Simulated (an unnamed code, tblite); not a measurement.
## Zinc-blende ZnSe: properties by level of theory

Reference values: lattice constant a 5.668 Å (measured, room temperature, no zero-point or thermal correction; as tabulated in Albrecht et al. (1997), arXiv:cond-mat/9706128); formation enthalpy -0.85 eV/atom (measured, 298 K, not corrected to a static lattice; as tabulated in Zhang et al. (2018), doi:10.1038/s41524-018-0065-z).

```json
[
 {"level (code)": "GFN1-xTB (tblite)", "equilibrium lattice constant a (Å)": "5.868", "formation enthalpy (eV/atom)": "-0.140"},
 {"level (code)": "rVV10 (unnamed code)", "equilibrium lattice constant a (Å)": "5.750", "formation enthalpy (eV/atom)": "-0.688"},
 {"level (code)": "r²SCAN-D4 (unnamed code)", "equilibrium lattice constant a (Å)": "5.644", "formation enthalpy (eV/atom)": "(withheld)"},
 {"level (code)": "r²SCAN+rVV10 (unnamed code)", "equilibrium lattice constant a (Å)": "5.640", "formation enthalpy (eV/atom)": "(withheld)"}
]
```

Problem. Some entries are withheld; supply them.

Solution. 
- r²SCAN-D4 (unnamed code), formation enthalpy (eV/atom): -0.844
- r²SCAN+rVV10 (unnamed code), formation enthalpy (eV/atom): -0.828

Differences from the reference values (errors of the level alone only where the reference is corrected to a static lattice):

```json
[
 {"level": "GFN1-xTB", "lattice constant a (%)": "+3.53", "formation enthalpy (eV/atom)": "+0.710"},
 {"level": "rVV10", "lattice constant a (%)": "+1.45", "formation enthalpy (eV/atom)": "+0.162"},
 {"level": "r²SCAN-D4", "lattice constant a (%)": "-0.42", "formation enthalpy (eV/atom)": "+0.006"},
 {"level": "r²SCAN+rVV10", "lattice constant a (%)": "-0.49", "formation enthalpy (eV/atom)": "+0.022"}
]
```

Nearest: lattice constant a, not ranked (reference at room or unstated temperature); formation enthalpy, r²SCAN-D4 or r²SCAN+rVV10.

Caveats: the gap of the solid is closed in this run (GFN1-xTB); the formation enthalpy is taken against elemental Zn and Se whose cells, relaxed at this level, lie far from the real ones (GFN1-xTB); the method was fitted mainly to molecules (GFN1-xTB); the run uses a supercell at the zone centre in place of a k mesh (GFN1-xTB). The unnamed code's density-functional and Hartree–Fock values are scalar-relativistic unless marked +SOC, with PAW data made under PBE.

Differences are worked out from the printed values.

The computed numbers hold no vibrational or temperature effects.
